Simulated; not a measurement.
# MgH₂+ (doublet): B3LYP, wB97M-V, B2PLYP, RPA-PBE over a scan of the angle H2–Mg1–H3, cc-pVQZ, part 2 of 3

Gaussian basis; cc-pVQZ, all electrons in the functionals, frozen cores in the correlation of double hybrids and RPA. Earlier steps stand in the parts before.

## (12) wB97M-V, 125.2°

Input file in.yaml:

```yaml
crystal:
  periodic: [false, false, false]
  atoms:
    - {symbol: Mg, position_ang: [-0.063270, 0.000000, 0.000000]}
    - {symbol: H, position_ang: [0.762834, 0.000000, -1.593717]}
    - {symbol: H, position_ang: [0.762834, 0.000000, 1.593717]}
basis:
  gaussian: {orbitals: cc-pVQZ}
total_charge: 1
magnetization: {spin_polarized: true, initial_magnetization: 1}
hamiltonian: {xc: {name: wB97M-V}}
output: {orbitals: {seedname: orbitals}}
```

On the command line:

```console
$ dft run in.yaml --threads 1 --pin off --events-out ev --progress --plain --max-ram 2393MiB
```

The log of the run, shortened:

```text
Functional definition: wB97M-V
  name "wB97M-V"
  cite "Mardirossian & Head-Gordon, J. Chem. Phys. 144, 214110 (2016) doi:10.1063/1.4952647"
  cite "Becke, J. Chem. Phys. 107, 8554 (1997) doi:10.1063/1.475007"
  cite "Vydrov & Van Voorhis, J. Chem. Phys. 133, 244103 (2010) doi:10.1063/1.3521275"
  # Of w^i u^j: cxij and so on, Table III.
[...]
  gx(w, u) = 1 - cx + cx01*u + cx10*w
[...]
      + integral(e_c_pw_mod_opposite_spin*gos(b97_w_opposite, b97_u_opposite)) + vv10(b, c)
434 factors; their error is unknown
136 factors; integrals over basis functions are off by at most 1.1e-4 eV
[...]
mean field -5465.74636399 eV, -200.8624740606 hartree, gradient 5.8e-5 eV, S^2 0.792526; 0 other end points of the search recorded, 0 dependent functions left out
reference -5465.74641122 eV, -200.8624757964 hartree; 7, 6 occupied and 112, 113 virtual orbitals, 434 factors
Total energy: -5465.74641122 eV, -200.8624757964 hartree
```

It took 7.5 s on 1 thread of Arm Neoverse V1, shared host.

From the report: ⟨S²⟩ of the determinant 0.793 (pure doublet: 0.75).

## (13) wB97M-V, 141.0°

Input file in.yaml:

```yaml
crystal:
  periodic: [false, false, false]
  atoms:
    - {symbol: Mg, position_ang: [-0.045893, 0.000000, 0.000000]}
    - {symbol: H, position_ang: [0.553324, 0.000000, -1.692136]}
    - {symbol: H, position_ang: [0.553324, 0.000000, 1.692136]}
basis:
  gaussian: {orbitals: cc-pVQZ}
total_charge: 1
magnetization: {spin_polarized: true, initial_magnetization: 1}
hamiltonian: {xc: {name: wB97M-V}}
output: {forces: true, orbitals: {seedname: orbitals}}
```

Same command.

The log of the run:

```text
Functional definition: wB97M-V
  name "wB97M-V"
  cite "Mardirossian & Head-Gordon, J. Chem. Phys. 144, 214110 (2016) doi:10.1063/1.4952647"
  cite "Becke, J. Chem. Phys. 107, 8554 (1997) doi:10.1063/1.475007"
  cite "Vydrov & Van Voorhis, J. Chem. Phys. 133, 244103 (2010) doi:10.1063/1.3521275"
  # Of w^i u^j: cxij and so on, Table III.
  parameter omega = 0.3/bohr
  parameter cx = 0.15
  parameter cx01 = 1.007
  parameter cx10 = 0.259
  parameter css00 = 0.443
  parameter css04 = -1.437
  parameter css10 = -4.535
  parameter css20 = -3.390
  parameter css43 = 4.278
  parameter cos00 = 1.000
  parameter cos10 = 1.358
  parameter cos20 = 2.924
  parameter cos21 = -8.812
  parameter cos60 = -1.390
  parameter cos61 = 9.142
  parameter b = 6.0
  parameter c = 0.01
  gx(w, u) = 1 - cx + cx01*u + cx10*w
  gss(w, u) = css00 + css04*u^4 + css10*w + css20*w^2 + css43*w^4*u^3
  gos(w, u) = cos00 + cos10*w + (cos20 + cos21*u)*w^2 + (cos60 + cos61*u)*w^6
  exchange = spin_sum(e_x_unif_sr(omega)*gx(b97_w, b97_u_x)) + cx*exact_x_sr(omega) + exact_x_lr(omega)
  correlation = spin_sum(e_c_pw_mod_same_spin*gss(b97_w, b97_u_same))
      + integral(e_c_pw_mod_opposite_spin*gos(b97_w_opposite, b97_u_opposite)) + vv10(b, c)
434 factors; their error is unknown
136 factors; integrals over basis functions are off by at most 1.2e-4 eV
mean field evaluation 1: about -5465.4235 eV, gradient 4.5e0 eV
mean field evaluation 2: about -5465.6821 eV, gradient 1.4e0 eV
mean field evaluation 4: about -5465.7264 eV, gradient 2.2e-1 eV
mean field evaluation 8: about -5465.7399 eV, gradient 6.7e-3 eV
mean field -5465.73994789 eV, -200.8622382733 hartree, gradient 5.7e-5 eV, S^2 0.795018; 0 other end points of the search recorded, 0 dependent functions left out
the calculation of the forces begins
reference -5465.73999578 eV, -200.8622400334 hartree; 7, 6 occupied and 112, 113 virtual orbitals, 434 factors
Total energy: -5465.73999578 eV, -200.8622400334 hartree
Atom 0 at    -0.045893     0.000000     0.000000 Å, force     0.030467     0.000000     0.000000 eV/Å
Atom 1 at     0.553324     0.000000    -1.692136 Å, force    -0.015234    -0.000000     0.073157 eV/Å
Atom 2 at     0.553324     0.000000     1.692136 Å, force    -0.015234    -0.000000    -0.073157 eV/Å
Dipole moment:    -0.269802     0.000000     0.000000 e Å
```

Run time: 8.5 s. Hardware: 1 thread of Arm Neoverse V1, shared host; peak memory 0.25 GiB.

From the report: ⟨S²⟩ of the determinant 0.795 (pure doublet: 0.75).

## (14) wB97M-V, 155.1°

Input file in.yaml:

```yaml
crystal:
  periodic: [false, false, false]
  atoms:
    - {symbol: Mg, position_ang: [-0.029640, 0.000000, 0.000000]}
    - {symbol: H, position_ang: [0.357361, 0.000000, -1.752887]}
    - {symbol: H, position_ang: [0.357361, 0.000000, 1.752887]}
basis:
  gaussian: {orbitals: cc-pVQZ}
total_charge: 1
magnetization: {spin_polarized: true, initial_magnetization: 1}
hamiltonian: {xc: {name: wB97M-V}}
output: {forces: true, orbitals: {seedname: orbitals}}
```

Launched as before.

The log of the run:

```text
Functional definition: wB97M-V
  name "wB97M-V"
  cite "Mardirossian & Head-Gordon, J. Chem. Phys. 144, 214110 (2016) doi:10.1063/1.4952647"
  cite "Becke, J. Chem. Phys. 107, 8554 (1997) doi:10.1063/1.475007"
  cite "Vydrov & Van Voorhis, J. Chem. Phys. 133, 244103 (2010) doi:10.1063/1.3521275"
  # Of w^i u^j: cxij and so on, Table III.
  parameter omega = 0.3/bohr
  parameter cx = 0.15
  parameter cx01 = 1.007
  parameter cx10 = 0.259
  parameter css00 = 0.443
  parameter css04 = -1.437
  parameter css10 = -4.535
  parameter css20 = -3.390
  parameter css43 = 4.278
  parameter cos00 = 1.000
  parameter cos10 = 1.358
  parameter cos20 = 2.924
  parameter cos21 = -8.812
  parameter cos60 = -1.390
  parameter cos61 = 9.142
  parameter b = 6.0
  parameter c = 0.01
  gx(w, u) = 1 - cx + cx01*u + cx10*w
  gss(w, u) = css00 + css04*u^4 + css10*w + css20*w^2 + css43*w^4*u^3
  gos(w, u) = cos00 + cos10*w + (cos20 + cos21*u)*w^2 + (cos60 + cos61*u)*w^6
  exchange = spin_sum(e_x_unif_sr(omega)*gx(b97_w, b97_u_x)) + cx*exact_x_sr(omega) + exact_x_lr(omega)
  correlation = spin_sum(e_c_pw_mod_same_spin*gss(b97_w, b97_u_same))
      + integral(e_c_pw_mod_opposite_spin*gos(b97_w_opposite, b97_u_opposite)) + vv10(b, c)
434 factors; their error is unknown
136 factors; integrals over basis functions are off by at most 1.2e-4 eV
mean field evaluation 1: about -5465.4192 eV, gradient 4.4e0 eV
mean field evaluation 2: about -5465.6785 eV, gradient 1.4e0 eV
mean field evaluation 4: about -5465.7232 eV, gradient 2.2e-1 eV
mean field evaluation 8: about -5465.7366 eV, gradient 5.7e-3 eV
mean field -5465.73664838 eV, -200.8621170186 hartree, gradient 5.8e-5 eV, S^2 0.796324; 0 other end points of the search recorded, 0 dependent functions left out
the calculation of the forces begins
reference -5465.73669662 eV, -200.8621187916 hartree; 7, 6 occupied and 112, 113 virtual orbitals, 434 factors
Total energy: -5465.73669662 eV, -200.8621187916 hartree
Atom 0 at    -0.029640     0.000000     0.000000 Å, force     0.020088     0.000000     0.000000 eV/Å
Atom 1 at     0.357361     0.000000    -1.752887 Å, force    -0.010044    -0.000000     0.069090 eV/Å
Atom 2 at     0.357361     0.000000     1.752887 Å, force    -0.010044    -0.000000    -0.069090 eV/Å
Dipole moment:    -0.173760    -0.000000    -0.000000 e Å
```

Run time: 8.5 s. Hardware: 1 thread of Arm Neoverse V1, shared host.

From the report: ⟨S²⟩ of the determinant 0.796 (pure doublet: 0.75).

## (15) wB97M-V, 180.0°

Input file in.yaml:

```yaml
crystal:
  periodic: [false, false, false]
  atoms:
    - {symbol: Mg, position_ang: [0.000000, 0.000000, 0.000000]}
    - {symbol: H, position_ang: [0.000000, 0.000000, -1.795100]}
    - {symbol: H, position_ang: [0.000000, 0.000000, 1.795100]}
basis:
  gaussian: {orbitals: cc-pVQZ}
total_charge: 1
magnetization: {spin_polarized: true, initial_magnetization: 1}
hamiltonian: {xc: {name: wB97M-V}}
output: {orbitals: {seedname: orbitals}}
```

Same command.

The log of the run, shortened:

```text
Functional definition: wB97M-V
  name "wB97M-V"
  cite "Mardirossian & Head-Gordon, J. Chem. Phys. 144, 214110 (2016) doi:10.1063/1.4952647"
  cite "Becke, J. Chem. Phys. 107, 8554 (1997) doi:10.1063/1.475007"
  cite "Vydrov & Van Voorhis, J. Chem. Phys. 133, 244103 (2010) doi:10.1063/1.3521275"
  # Of w^i u^j: cxij and so on, Table III.
[...]
  gx(w, u) = 1 - cx + cx01*u + cx10*w
[...]
      + integral(e_c_pw_mod_opposite_spin*gos(b97_w_opposite, b97_u_opposite)) + vv10(b, c)
434 factors; their error is unknown
136 factors; integrals over basis functions are off by at most 1.3e-4 eV
[...]
mean field -5465.73493678 eV, -200.8620541183 hartree, gradient 1.7e-5 eV, S^2 0.797075; 0 other end points of the search recorded, 0 dependent functions left out
reference -5465.73498525 eV, -200.8620558998 hartree; 7, 6 occupied and 112, 113 virtual orbitals, 434 factors
Total energy: -5465.73498525 eV, -200.8620558998 hartree
```

Run time: 6.5 s. Hardware: 1 thread of Arm Neoverse V1, shared host.

From the report: ⟨S²⟩ of the determinant 0.797 (pure doublet: 0.75).

## (16) B2PLYP, 68.1°

Input file in.yaml:

```yaml
crystal:
  periodic: [false, false, false]
  atoms:
    - {symbol: Mg, position_ang: [-0.113912, 0.000000, 0.000000]}
    - {symbol: H, position_ang: [1.373416, 0.000000, -1.005106]}
    - {symbol: H, position_ang: [1.373416, 0.000000, 1.005106]}
basis:
  gaussian: {orbitals: cc-pVQZ}
total_charge: 1
magnetization: {spin_polarized: true, initial_magnetization: 1}
hamiltonian: {xc: {name: B2PLYP}}
correlation: {electrons: outside_noble_gas}
```

Same command.

The log of the run, shortened:

```text
Functional definition: B2PLYP
  name "B2PLYP"
  cite "Grimme, J. Chem. Phys. 124, 034108 (2006) doi:10.1063/1.2148954"
  cite "Becke, Phys. Rev. A 38, 3098 (1988) doi:10.1103/PhysRevA.38.3098"
  cite "Lee, Yang & Parr, Phys. Rev. B 37, 785 (1988) doi:10.1103/PhysRevB.37.785"
[...]
658 factors; integrals over basis functions are off by at most 6.6e-4 eV
[...]
mean field -5462.90662528 eV, -200.7581155878 hartree, gradient 5.1e-6 eV, S^2 0.807566; 0 other end points of the search recorded, 0 dependent functions left out
5 core orbitals not correlated: weight in the atoms' cores, before any rotation towards them, 1.000 or more for the frozen orbitals, at most 0.000 for the correlated occupied ones
reference -5462.90675300 eV, -200.7581202814 hartree; 2, 1 occupied and 112, 113 virtual orbitals, 658 factors
second order -1.21253426 eV of doubles, -0.00000000 eV of singles
Total energy: -5463.23413725 eV, -200.7701514307 hartree
```

It took 3.5 s on 1 thread of Arm Neoverse V1, shared host.

From the report: ⟨S²⟩ of the determinant 0.808 (pure doublet: 0.75).

## (17) B2PLYP, 86.6°

Input file in.yaml:

```yaml
crystal:
  periodic: [false, false, false]
  atoms:
    - {symbol: Mg, position_ang: [-0.100057, 0.000000, 0.000000]}
    - {symbol: H, position_ang: [1.206368, 0.000000, -1.231113]}
    - {symbol: H, position_ang: [1.206368, 0.000000, 1.231113]}
basis:
  gaussian: {orbitals: cc-pVQZ}
total_charge: 1
magnetization: {spin_polarized: true, initial_magnetization: 1}
hamiltonian: {xc: {name: B2PLYP}}
correlation: {electrons: outside_noble_gas}
```

Same command.

The log of the run, shortened:

```text
Functional definition: B2PLYP
  name "B2PLYP"
  cite "Grimme, J. Chem. Phys. 124, 034108 (2006) doi:10.1063/1.2148954"
  cite "Becke, Phys. Rev. A 38, 3098 (1988) doi:10.1103/PhysRevA.38.3098"
  cite "Lee, Yang & Parr, Phys. Rev. B 37, 785 (1988) doi:10.1103/PhysRevB.37.785"
[...]
658 factors; integrals over basis functions are off by at most 7.3e-4 eV
[...]
mean field -5462.97406158 eV, -200.7605938262 hartree, gradient 5.2e-6 eV, S^2 0.826563; 0 other end points of the search recorded, 0 dependent functions left out
5 core orbitals not correlated: weight in the atoms' cores, before any rotation towards them, 1.000 or more for the frozen orbitals, at most 0.000 for the correlated occupied ones
reference -5462.97419081 eV, -200.7605985753 hartree; 2, 1 occupied and 112, 113 virtual orbitals, 658 factors
second order -1.14619329 eV of doubles, -0.00000000 eV of singles
Total energy: -5463.28366300 eV, -200.7719714685 hartree
```

Wall time 3.2 s (1 thread of Arm Neoverse V1, shared host).

From the report: ⟨S²⟩ of the determinant 0.827 (pure doublet: 0.75).

## (18) B2PLYP, 104.1°

Input file in.yaml:

```yaml
crystal:
  periodic: [false, false, false]
  atoms:
    - {symbol: Mg, position_ang: [-0.084549, 0.000000, 0.000000]}
    - {symbol: H, position_ang: [1.019390, 0.000000, -1.415522]}
    - {symbol: H, position_ang: [1.019390, 0.000000, 1.415522]}
basis:
  gaussian: {orbitals: cc-pVQZ}
total_charge: 1
magnetization: {spin_polarized: true, initial_magnetization: 1}
hamiltonian: {xc: {name: B2PLYP}}
correlation: {electrons: outside_noble_gas}
```

Same command.

The log of the run, shortened:

```text
Functional definition: B2PLYP
  name "B2PLYP"
  cite "Grimme, J. Chem. Phys. 124, 034108 (2006) doi:10.1063/1.2148954"
  cite "Becke, Phys. Rev. A 38, 3098 (1988) doi:10.1103/PhysRevA.38.3098"
  cite "Lee, Yang & Parr, Phys. Rev. B 37, 785 (1988) doi:10.1103/PhysRevB.37.785"
[...]
658 factors; integrals over basis functions are off by at most 6.9e-4 eV
[...]
mean field -5462.98944284 eV, -200.7611590771 hartree, gradient 4.6e-6 eV, S^2 0.835807; 0 other end points of the search recorded, 0 dependent functions left out
5 core orbitals not correlated: weight in the atoms' cores, before any rotation towards them, 1.000 or more for the frozen orbitals, at most 0.000 for the correlated occupied ones
reference -5462.98957314 eV, -200.7611638654 hartree; 2, 1 occupied and 112, 113 virtual orbitals, 658 factors
second order -1.12032311 eV of doubles, -0.00000000 eV of singles
Total energy: -5463.29206037 eV, -200.7722800664 hartree
```

It took 3.1 s on 1 thread of Arm Neoverse V1, shared host.

From the report: ⟨S²⟩ of the determinant 0.836 (pure doublet: 0.75).

## (19) B2PLYP, 125.2°

Input file in.yaml:

```yaml
crystal:
  periodic: [false, false, false]
  atoms:
    - {symbol: Mg, position_ang: [-0.063270, 0.000000, 0.000000]}
    - {symbol: H, position_ang: [0.762834, 0.000000, -1.593717]}
    - {symbol: H, position_ang: [0.762834, 0.000000, 1.593717]}
basis:
  gaussian: {orbitals: cc-pVQZ}
total_charge: 1
magnetization: {spin_polarized: true, initial_magnetization: 1}
hamiltonian: {xc: {name: B2PLYP}}
correlation: {electrons: outside_noble_gas}
```

Launched as before.

The log of the run, shortened:

```text
Functional definition: B2PLYP
  name "B2PLYP"
  cite "Grimme, J. Chem. Phys. 124, 034108 (2006) doi:10.1063/1.2148954"
  cite "Becke, Phys. Rev. A 38, 3098 (1988) doi:10.1103/PhysRevA.38.3098"
  cite "Lee, Yang & Parr, Phys. Rev. B 37, 785 (1988) doi:10.1103/PhysRevB.37.785"
[...]
658 factors; integrals over basis functions are off by at most 7.7e-4 eV
[...]
mean field -5462.99781463 eV, -200.7614667348 hartree, gradient 3.7e-6 eV, S^2 0.841397; 0 other end points of the search recorded, 0 dependent functions left out
5 core orbitals not correlated: weight in the atoms' cores, before any rotation towards them, 1.000 or more for the frozen orbitals, at most 0.000 for the correlated occupied ones
reference -5462.99794579 eV, -200.7614715546 hartree; 2, 1 occupied and 112, 113 virtual orbitals, 658 factors
second order -1.10898264 eV of doubles, -0.00000000 eV of singles
Total energy: -5463.29737110 eV, -200.7724752319 hartree
```

Run time: 3 s. Hardware: 1 thread of Arm Neoverse V1, shared host.

From the report: ⟨S²⟩ of the determinant 0.841 (pure doublet: 0.75).

(Continued in part 3 of 3.)
